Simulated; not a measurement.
# Al(NH3)2H3 (AlN₂H₉): single points with varied inputs

How do the results and run time of Al(NH3)2H3 (AlN₂H₉) respond when the settings are drawn wide?

Computed with an electronic-structure code, Gaussian basis. Level: the settings change from run to run.

### Step 1. The molecule

The structure was relaxed beforehand with PBE-D4/def2-SVP.

12 atoms, charge 0, spin multiplicity 1.

Atoms are counted from 1 here; the program's logs count them from 0.

Bond lengths: Al1–N2 2.191 Å, Al1–N6 2.191 Å, Al1–H10 1.636 Å, Al1–H11 1.636 Å, Al1–H12 1.636 Å, N2–H3 1.029 Å, N2–H4 1.029 Å, N2–H5 1.029 Å, N6–H7 1.029 Å, N6–H8 1.029 Å, N6–H9 1.029 Å. Angles: N2–Al1–N6 180.0°, N2–Al1–H10 90.0°, N2–Al1–H11 90.0°, N2–Al1–H12 90.0°, N6–Al1–H10 90.0°, N6–Al1–H11 90.0°, N6–Al1–H12 90.0°, H10–Al1–H11 120.0°, H10–Al1–H12 120.0°, H11–Al1–H12 120.0°, Al1–N2–H3 111.6°, Al1–N2–H4 111.6°, Al1–N2–H5 111.5°, H3–N2–H4 107.3°, H3–N2–H5 107.3°, H4–N2–H5 107.3°, Al1–N6–H7 111.5°, Al1–N6–H8 111.6° and more.

As a file:

```xyz
12
charge 0, multiplicity 1
Al    0.0000    0.0007    0.0000
N    -0.0031   -0.0165    2.1906
H    -0.9606   -0.0085    2.5677
H     0.4847    0.8036    2.5760
H     0.4655   -0.8540    2.5623
N     0.0031    0.0162   -2.1905
H    -0.9534    0.0403   -2.5695
H     0.4632   -0.8207   -2.5739
H     0.5005    0.8368   -2.5627
H     1.6361   -0.0246    0.0019
H    -0.7959    1.4302    0.0096
H    -0.8402   -1.4034   -0.0115
```

### Step 2. r2SCAN/def2-TZVP

This run has unrestricted orbitals, a grid of angular degree 47, D3(BJ) with three-body dispersion.

File in.yaml:

```yaml
crystal:
  periodic: [false, false, false]
  atoms:
    - {symbol: Al, position_ang: [0.000025, 0.000666, 0.000026]}
    - {symbol: N, position_ang: [-0.003057, -0.016541, 2.190562]}
    - {symbol: H, position_ang: [-0.960599, -0.008549, 2.567678]}
    - {symbol: H, position_ang: [0.484694, 0.803649, 2.575982]}
    - {symbol: H, position_ang: [0.465472, -0.854020, 2.562303]}
    - {symbol: N, position_ang: [0.003112, 0.016235, -2.190547]}
    - {symbol: H, position_ang: [-0.953426, 0.040253, -2.569505]}
    - {symbol: H, position_ang: [0.463211, -0.820704, -2.573876]}
    - {symbol: H, position_ang: [0.500527, 0.836752, -2.562654]}
    - {symbol: H, position_ang: [1.636142, -0.024590, 0.001906]}
    - {symbol: H, position_ang: [-0.795940, 1.430243, 0.009646]}
    - {symbol: H, position_ang: [-0.840170, -1.403395, -0.011522]}
basis:
  gaussian: {orbitals: def2-TZVP, final_grid: {core_spheres: 20, valence_spheres: 16, degree: 47}}
magnetization: {spin_polarized: true, initial_magnetization: 0}
hamiltonian: {xc: {name: r2SCAN}, dispersion: d3bjatm}
```

Launch:

```console
> dft run in.yaml --threads 4 --pin off --events-out ev --progress --plain --max-ram 3916MiB
```

Output:

```text
Functional definition: r2SCAN
  name "r2SCAN"
  cite "Furness, Kaplan, Ning, Perdew & Sun, J. Phys. Chem. Lett. 11, 8208 (2020) doi:10.1021/acs.jpclett.0c02405"
  cite "Furness, Kaplan, Ning, Perdew & Sun, J. Phys. Chem. Lett. 11, 9248 (2020) doi:10.1021/acs.jpclett.0c03077"
  parent r2scan
  parameter k0 = 0.174
  parameter k1 = 0.065
  parameter a1 = 4.9479
  exchange = r2scan_x(k0 = k0, k1 = k1, a1 = a1)
  correlation = r2scan_c
965 factors; their error is unknown
mean field evaluation 1: about -9711.5731 eV, gradient 5.6e1 eV
mean field evaluation 2: about -9695.4257 eV, gradient 7.9e1 eV
mean field evaluation 4: about -9723.4566 eV, gradient 6.9e-1 eV
mean field evaluation 8: about -9723.4392 eV, gradient 2.7e-1 eV
mean field evaluation 16: about -9723.4394 eV, gradient 4.0e-5 eV
mean field -9723.43940861 eV, -357.3298074824 hartree, gradient 4.0e-5 eV, S^2 0.000000; 0 other end points of the search recorded, 0 dependent functions left out
reference -9723.43942503 eV, -357.3298080861 hartree; 18, 18 occupied and 135, 135 virtual orbitals, 965 factors
Total energy: -9723.49100982 eV, -357.3317037918 hartree
```

Wall time 4.6 s (4 threads of Arm Neoverse V2, shared host).

⟨S²⟩ 0.000.

### Step 3. BCCD(T)/cc-pVDZ

Set apart from the defaults: charge +1, multiplicity 2, the search for lower states set to light.

in.yaml: that of step 2 with these lines changed.

```diff
@@ -16,4 +16,7 @@
 basis:
-  gaussian: {orbitals: def2-TZVP, final_grid: {core_spheres: 20, valence_spheres: 16, degree: 47}}
-magnetization: {spin_polarized: true, initial_magnetization: 0}
-hamiltonian: {xc: {name: r2SCAN}, dispersion: d3bjatm}
+  gaussian: {orbitals: cc-pVDZ}
+total_charge: 1
+magnetization: {spin_polarized: true, initial_magnetization: 1}
+hamiltonian: {xc: {name: HF}}
+correlation: {method: bccd_t}
+scf: {lower_state_search: light}
```

Same command.

Output:

```text
Functional definition: HF
  name "HF"
  cite "Fock, Z. Phys. 61, 126 (1930) doi:10.1007/BF01340294"
  parent pbe
  exchange = exact_x
  correlation = 0
838 factors; integrals over basis functions are off by at most 1.3e-3 eV
mean field evaluation 1: about -9674.9034 eV, gradient 3.6e1 eV
mean field evaluation 2: about -9674.9052 eV, gradient 3.6e1 eV
mean field evaluation 4: about -9680.7526 eV, gradient 2.8e0 eV
mean field evaluation 8: about -9680.9950 eV, gradient 3.6e-1 eV
mean field evaluation 16: about -9681.0099 eV, gradient 2.8e-6 eV
mean field evaluation 32: about -9680.0650 eV, gradient 6.0e0 eV
mean field evaluation 64: about -9680.8614 eV, gradient 2.6e-2 eV
mean field evaluation 96: about -9680.2156 eV, gradient 6.8e-1 eV
mean field evaluation 128: about -9680.6497 eV, gradient 1.1e0 eV
mean field evaluation 160: about -9680.8620 eV, gradient 7.8e-2 eV
mean field evaluation 192: about -9680.7607 eV, gradient 2.1e0 eV
mean field -9681.01026315 eV, -355.7705651462 hartree, gradient 2.0e-6 eV, S^2 0.756084; 12 other end points of the search recorded, 0 dependent functions left out
determinant -9681.01026315 eV, -355.7705651462 hartree, with singles and doubles -9694.48067828 eV, -356.2655937716 hartree
determinant -9681.01022441 eV, -355.7705637225 hartree, with singles and doubles -9694.48071005 eV, -356.2655949394 hartree
determinant -9681.00989321 eV, -355.7705515513 hartree, with singles and doubles -9694.48055307 eV, -356.2655891703 hartree
determinant -9680.86075480 eV, -355.7650708159 hartree, with singles and doubles -9694.51350480 eV, -356.2668001243 hartree
determinant -9680.86051679 eV, -355.7650620690 hartree, with singles and doubles -9694.51331078 eV, -356.2667929942 hartree
determinant -9680.86029758 eV, -355.7650540133 hartree, with singles and doubles -9694.51314030 eV, -356.2667867291 hartree
determinant -9679.80670551 eV, -355.7263352187 hartree, with singles and doubles -9693.95236969 eV, -356.2461787892 hartree
determinant -9681.01026315 eV, -355.7705651462 hartree, with singles and doubles -9694.50036107 eV, -356.2663171010 hartree
determinant -9681.01022441 eV, -355.7705637225 hartree, with singles and doubles -9694.50046752 eV, -356.2663210130 hartree
determinant -9681.00989321 eV, -355.7705515513 hartree, with singles and doubles -9694.50046343 eV, -356.2663208626 hartree
determinant -9680.86075480 eV, -355.7650708159 hartree, with singles and doubles -9694.51423017 eV, -356.2668267810 hartree
determinant -9680.86051679 eV, -355.7650620690 hartree, with singles and doubles -9694.51403686 eV, -356.2668196770 hartree
determinant -9680.86029758 eV, -355.7650540133 hartree, with singles and doubles -9694.51386654 eV, -356.2668134177 hartree
7 core orbitals not correlated: weight in the atoms' cores, before any rotation towards them, 1.000 or more for the frozen orbitals, at most 0.000 for the correlated occupied ones
reference -9680.86075480 eV, -355.7650708159 hartree; 11, 10 occupied and 73, 74 virtual orbitals, 838 factors
second order -12.20305557 eV of doubles, -0.00000000 eV of singles
cycle   1  -13.64174827 eV  change    1.2e-2 eV  update   5.1e-3
cycle   2  -13.63840822 eV  change    3.3e-3 eV  update   1.9e-3
cycle   3  -13.63721957 eV  change    1.2e-3 eV  update   7.7e-4
cycle   4  -13.63767299 eV  change   -4.5e-4 eV  update   3.2e-4
cycle   5  -13.63804664 eV  change   -3.7e-4 eV  update   1.2e-4
cycle   6  -13.63811535 eV  change   -6.9e-5 eV  update   4.9e-5
cycle   7  -13.63814108 eV  change   -2.6e-5 eV  update   1.8e-5
cycle   8  -13.63814437 eV  change   -3.3e-6 eV  update   7.4e-6
perturbative correction -0.32951062 eV, -0.0121092920 hartree
WARN: these amplitudes may be one of several solutions (largest doubles amplitude 0.07, level shift 0.98 eV)
Total energy: -9694.82840979 eV, -356.2783726691 hartree
```

It took 70 s on 4 threads of Arm Neoverse V2, shared host; peak memory 0.76 GiB.

⟨S²⟩ 0.827. The log holds a warning on this run.

### Step 4. SVWN5/cc-pVDZ

Set apart from the defaults: charge +1, multiplicity 2.

in.yaml: that of step 3 with these lines changed.

```diff
@@ -19,4 +19,3 @@
 magnetization: {spin_polarized: true, initial_magnetization: 1}
-hamiltonian: {xc: {name: HF}}
-correlation: {method: bccd_t}
-scf: {lower_state_search: light}
+hamiltonian: {xc: {name: SVWN5}}
+output: {forces: true}
```

Launched as before.

Output:

```text
Functional definition: SVWN5
  name "SVWN5"
  cite "Dirac, Proc. Camb. Phil. Soc. 26, 376 (1930) doi:10.1017/S0305004100016108"
  cite "Slater, Phys. Rev. 81, 385 (1951) doi:10.1103/PhysRev.81.385"
  cite "Vosko, Wilk & Nusair, Can. J. Phys. 58, 1200 (1980) doi:10.1139/p80-159"
  exchange = slater_x
  correlation = vwn5_c
1171 factors; their error is unknown
mean field evaluation 1: about -9637.8403 eV, gradient 7.6e1 eV
mean field evaluation 2: about -9580.4784 eV, gradient 1.2e2 eV
mean field evaluation 4: about -9656.8335 eV, gradient 1.6e1 eV
mean field evaluation 8: about -9659.4188 eV, gradient 7.4e0 eV
mean field evaluation 16: about -9660.4003 eV, gradient 9.4e-3 eV
mean field evaluation 32: about -9660.1269 eV, gradient 1.6e-1 eV
mean field -9660.35966218 eV, -355.0116695581 hartree, gradient 4.1e-5 eV, S^2 0.753147; 8 other end points of the search recorded, 0 dependent functions left out
the calculation of the forces begins
reference -9660.35970326 eV, -355.0116710679 hartree; 18, 17 occupied and 73, 74 virtual orbitals, 1171 factors
Total energy: -9660.35970326 eV, -355.0116710679 hartree
Atom 0 at     0.000025     0.000666     0.000026 Å, force    -0.034196     0.061478     0.000481 eV/Å
Atom 1 at    -0.003057    -0.016541     2.190562 Å, force     0.224381    -0.395288    -0.852599 eV/Å
Atom 2 at    -0.960599    -0.008549     2.567678 Å, force    -0.277520    -0.045645     0.038090 eV/Å
Atom 3 at     0.484694     0.803649     2.575982 Å, force     0.183788     0.213852     0.040097 eV/Å
Atom 4 at     0.465472    -0.854020     2.562303 Å, force     0.103262    -0.186777     0.276215 eV/Å
Atom 5 at     0.003112     0.016235    -2.190547 Å, force     0.223013    -0.407712     0.846928 eV/Å
Atom 6 at    -0.953426     0.040253    -2.569505 Å, force    -0.279637    -0.042268    -0.038639 eV/Å
Atom 7 at     0.463211    -0.820704    -2.573876 Å, force     0.102468    -0.183258    -0.278021 eV/Å
Atom 8 at     0.500527     0.836752    -2.562654 Å, force     0.185760     0.212002    -0.037576 eV/Å
Atom 9 at     1.636142    -0.024590     0.001906 Å, force     0.373762     0.508640     0.004723 eV/Å
Atom 10 at    -0.795940     1.430243     0.009646 Å, force    -0.175380     0.315092     0.001905 eV/Å
Atom 11 at    -0.840170    -1.403395    -0.011522 Å, force    -0.629701    -0.050116    -0.001605 eV/Å
Dipole moment:     0.011445    -0.021102    -0.000186 e Å
```

Run time: 2.4 s. Hardware: 4 threads of Arm Neoverse V2, shared host.

Largest force 0.966 eV/Å, ⟨S²⟩ 0.753.

### Step 5. wB97X/6-31G

Options: charge +1, multiplicity 2, atoms shaken by 0.15 Å, density fitting with cc-pVTZ-jkfit, high accuracy.

File in.yaml:

```yaml
crystal:
  periodic: [false, false, false]
  atoms:
    - {symbol: Al, position_ang: [0.171043, 0.019619, -0.031274]}
    - {symbol: N, position_ang: [0.102721, -0.149531, 2.212652]}
    - {symbol: H, position_ang: [-0.746944, -0.041704, 2.500134]}
    - {symbol: H, position_ang: [0.479087, 0.804587, 2.591581]}
    - {symbol: H, position_ang: [0.437939, -0.946581, 2.439722]}
    - {symbol: N, position_ang: [0.016848, 0.179470, -1.908067]}
    - {symbol: H, position_ang: [-1.073212, 0.047005, -2.505029]}
    - {symbol: H, position_ang: [0.603291, -0.839171, -2.530732]}
    - {symbol: H, position_ang: [0.529585, 0.994368, -2.490203]}
    - {symbol: H, position_ang: [1.541742, -0.036004, -0.233511]}
    - {symbol: H, position_ang: [-0.812243, 1.528529, -0.226703]}
    - {symbol: H, position_ang: [-0.606915, -1.004576, -0.117085]}
basis:
  gaussian: {orbitals: 6-31G, fitting: {mean_field: cc-pVTZ-jkfit}}
total_charge: 1
magnetization: {spin_polarized: true, initial_magnetization: 1}
hamiltonian: {xc: {name: wB97X}}
accuracy: high
scf: {omitted_lower_state_checks: [starts]}
output: {forces: true}
```

Same command.

Output:

```text
Functional definition: wB97X
  name "wB97X"
  cite "Chai & Head-Gordon, J. Chem. Phys. 128, 084106 (2008) doi:10.1063/1.2834918"
  cite "Becke, J. Chem. Phys. 107, 8554 (1997) doi:10.1063/1.475007"
  parameter omega = 0.3/bohr
  parameter cx = 0.157706
  parameter cx1 = 0.726479
  parameter cx2 = 1.04760
  parameter cx3 = -5.70635
  parameter cx4 = 13.2794
  parameter css1 = -4.33879
  parameter css2 = 18.2308
  parameter css3 = -31.7430
  parameter css4 = 17.2901
  parameter cos1 = 2.37031
  parameter cos2 = -11.3995
  parameter cos3 = 6.58405
  parameter cos4 = -3.78132
  # The coefficients of nought are those of the uniform gas.
  exchange = spin_sum(e_x_unif_sr(omega)*poly(b97_u_x, 1 - cx, cx1, cx2, cx3, cx4)) + cx*exact_x_sr(omega)
      + exact_x_lr(omega)
  correlation = spin_sum(e_c_pw_same_spin*poly(b97_u_same, 1, css1, css2, css3, css4))
      + integral(e_c_pw_opposite_spin*poly(b97_u_opposite, 1, cos1, cos2, cos3, cos4))
these checks for a lower state are left out or cut short: starts
549 factors; integrals over basis functions are off by at most 1.6e-3 eV
549 factors; integrals over basis functions are off by at most 2.7e-8 eV
mean field evaluation 1: about -9696.5802 eV, gradient 5.1e1 eV
mean field evaluation 2: about -9697.2916 eV, gradient 4.9e1 eV
mean field evaluation 4: about -9707.5918 eV, gradient 2.1e0 eV
mean field evaluation 8: about -9707.6261 eV, gradient 3.2e-2 eV
mean field evaluation 16: about -9707.6261 eV, gradient 2.6e-4 eV
mean field -9707.62612715 eV, -356.7486801076 hartree, gradient 1.9e-8 eV, S^2 0.752977; 0 other end points of the search recorded, 0 dependent functions left out
the calculation of the forces begins
reference -9707.62612342 eV, -356.7486799703 hartree; 18, 17 occupied and 31, 32 virtual orbitals, 549 factors
Total energy: -9707.62612342 eV, -356.7486799703 hartree
Atom 0 at     0.171043     0.019619    -0.031274 Å, force     1.980157     2.452874     2.910773 eV/Å
Atom 1 at     0.102721    -0.149531     2.212652 Å, force     2.850754    10.962339    -4.163728 eV/Å
Atom 2 at    -0.746944    -0.041704     2.500134 Å, force    -7.546464    -0.164324     1.981818 eV/Å
Atom 3 at     0.479087     0.804587     2.591581 Å, force     0.696552    -3.041581    -0.527560 eV/Å
Atom 4 at     0.437939    -0.946581     2.439722 Å, force     3.980461    -6.878744     2.310125 eV/Å
Atom 5 at     0.016848     0.179470    -1.908067 Å, force    -1.049699    -1.127729   -10.104769 eV/Å
Atom 6 at    -1.073212     0.047005    -2.505029 Å, force     4.020201     0.743439     2.546131 eV/Å
Atom 7 at     0.603291    -0.839171    -2.530732 Å, force    -2.069725     3.671164     3.001239 eV/Å
Atom 8 at     0.529585     0.994368    -2.490203 Å, force    -1.444280    -1.957140     1.650601 eV/Å
Atom 9 at     1.541742    -0.036004    -0.233511 Å, force     4.482703     0.464192     0.229926 eV/Å
Atom 10 at    -0.812243     1.528529    -0.226703 Å, force    -0.620123     0.824610     0.054025 eV/Å
Atom 11 at    -0.606915    -1.004576    -0.117085 Å, force    -5.280537    -5.949101     0.111420 eV/Å
Dipole moment:    -0.299006     0.468305    -0.279695 e Å
Checks for a lower state left out: starts
```

Wall time 11 s (4 threads of Arm Neoverse V2, shared host); peak memory 0.73 GiB.

Largest force 12.068 eV/Å, ⟨S²⟩ 0.753.

### Step 6. All runs side by side

```
           level  charge  multiplicity  geometry  functions  energy (eV)   time
r2SCAN/def2-TZVP       0             1   relaxed        153    -9723.491  4.6 s
 BCCD(T)/cc-pVDZ       1             2   relaxed         91    -9694.828   70 s
   SVWN5/cc-pVDZ       1             2   relaxed         91    -9660.360  2.4 s
     wB97X/6-31G       1             2    shaken         49    -9707.626   11 s
```

### Step 7. What came out

| quantity | value |
| --- | --- |
| runs | 4 |
| quickest | SVWN5/cc-pVDZ, 2.4 s |
| slowest | BCCD(T)/cc-pVDZ, 70 s |

In words: The runs differ in state or geometry as well as level, so their energies can't be set against each other. Run time spans a factor of 29, from SVWN5/cc-pVDZ to BCCD(T)/cc-pVDZ. The jobs differ in tasks and options as well as level.
